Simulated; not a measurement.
A calculation on 1T (CdI2-type) PtSe₂ returned lattice constant a 3.724 Å, lattice parameter c 5.394 Å, equilibrium volume per atom 21.59 Å³/atom, band gap 0.13 eV, formation enthalpy -0.451 eV/atom.

For reference: lattice constant a 3.727 Å (measured, temperature not stated, no zero-point or thermal correction; as tabulated in Björkman (2014), arXiv:1406.2436); lattice parameter c 5.074 Å (measured, temperature not stated, zero-point anharmonic expansion removed (computed with revB86b-DF2); no thermal correction; as tabulated in Björkman (2014), arXiv:1406.2436).

Q: Which level of theory produced these numbers?
A) PBE-D4
B) PBE-D3(BJ)
C) PBE
D) r²SCAN-D4

A: D, r²SCAN-D4

The others give: PBE-D3(BJ) 3.772 Å, 4.820 Å, 19.79 Å³/atom, 0.00 eV, -0.381 eV/atom; PBE 3.752 Å, 6.475 Å, 26.31 Å³/atom, 0.81 eV, -0.399 eV/atom; PBE-D4 3.773 Å, 4.821 Å, 19.81 Å³/atom, 0.00 eV, -0.382 eV/atom.

Unless a cell is named, each level is at its own relaxed cell (PBE 26.31, PBE-D3(BJ) 19.79, PBE-D4 19.81, r²SCAN-D4 21.59 Å³/atom).

Spin–orbit coupling is included only where a level's name says +SOC; with heavier elements it mostly lowers gaps and can invert bands. A gap of zero means that the bands touch or overlap. Density-functional gaps are differences of (generalised) Kohn–Sham levels.

Caveats: an element that serves as reference has a cell well above its measured volume (PBE); for a layered or molecular solid the relaxed cell lies over 5 % above the published volume, where the minimum can be shallow (PBE, r²SCAN-D4); the cell comes from a level without a dispersion term, which matters for the spacing of layers, chains or molecules (PBE). The program's density-functional and Hartree–Fock values are scalar-relativistic unless marked +SOC, with PAW data made under PBE.
